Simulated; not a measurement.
Results of r²SCAN (PAW) for SbSI (Pnma, No. 62).

Settings: plane-wave cutoff 560 eV, 4×8×4 k mesh (along the axes of the cell as run), Fermi–Dirac smearing 0.01 eV, scalar-relativistic PAW data made under PBE.

Cell (relaxed at this level):

Space group Pnma (No. 62); a = 8.8808 Å, b = 4.1102 Å, c = 10.4951 Å, α = 90.00°, β = 90.00°, γ = 90.00°

| atom | site | symmetry | x | y | z |
|---|---|---|---|---|---|
| Sb | 4c | .m. | 0.1075 | 0.7500 | 0.1244 |
| S | 4c | .m. | 0.1520 | 0.2500 | 0.9603 |
| I | 4c | .m. | 0.4846 | 0.2500 | 0.1784 |

**Question.** Estimate the band gap and direct gap at Γ that the calculation returns.

**Answer.** 
- band gap = 1.95 eV (on the SCF k mesh)
- direct gap at Γ = 2.33 eV

Measured, for comparison: band gap 1.88 eV (temperature not stated, no zero-point or thermal correction, indirect; as tabulated in Butler et al. (2014), arXiv:1412.6929).

Note: for a layered or molecular solid the relaxed cell lies over 5 % above the published volume, where the minimum can be shallow; the cell comes from a level without a dispersion term, which matters for the spacing of layers, chains or molecules; the volume lies 7 % above that of the published cell.

Spin–orbit coupling is not included.

The computed numbers hold no vibrational or temperature effects.
